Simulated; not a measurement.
Chalcopyrite CdSnP2 was calculated with r²SCAN (plane waves, PAW).

Settings: plane-wave cutoff 560 eV, 8×8×8 k mesh, Fermi–Dirac smearing 0.01 eV, scalar-relativistic PAW data made under PBE.

Shape and atoms are relaxed at each volume.

The direct gap at Γ against volume; x = 100 ln(V/25.519 Å³). One gap is withheld.

```tsv
V (Å³/atom)	x	gap (eV)
24.498	-4.08	0.982
25.008	-2.02	0.881
25.519	0.00	0.782
26.029	1.98	0.686
26.539	3.92	?
```

Problem. Fit a straight line to the rows shown, give the volume deformation potential and predict the withheld gap.

Solution. Means of the 4 rows: x̄ = -1.030, ȳ = 0.8327 eV. Σ(x − x̄)(y − ȳ) = -0.9970 and Σ(x − x̄)² = 20.404, so the slope is -0.0489 eV per unit of x, and dE_g/d ln V = -4.9 eV. At x = 3.92: 0.8327 + (-0.0489) × (3.92 − (-1.030)) = 0.591 eV. The run gives 0.592 eV, 0.001 eV above the line.

Measured, for comparison: band gap 1.17 eV (temperature not stated, not corrected to a static lattice, direct or pseudo-direct at Γ; as tabulated in Ghosh et al. (2024), arXiv:2401.16805).

Spin–orbit coupling is not included.

Note: the relaxation could not lower the start's symmetry, so the cell can be a saddle point above a distorted one; the bulk modulus comes from volumes at which shape and atoms were relaxed.
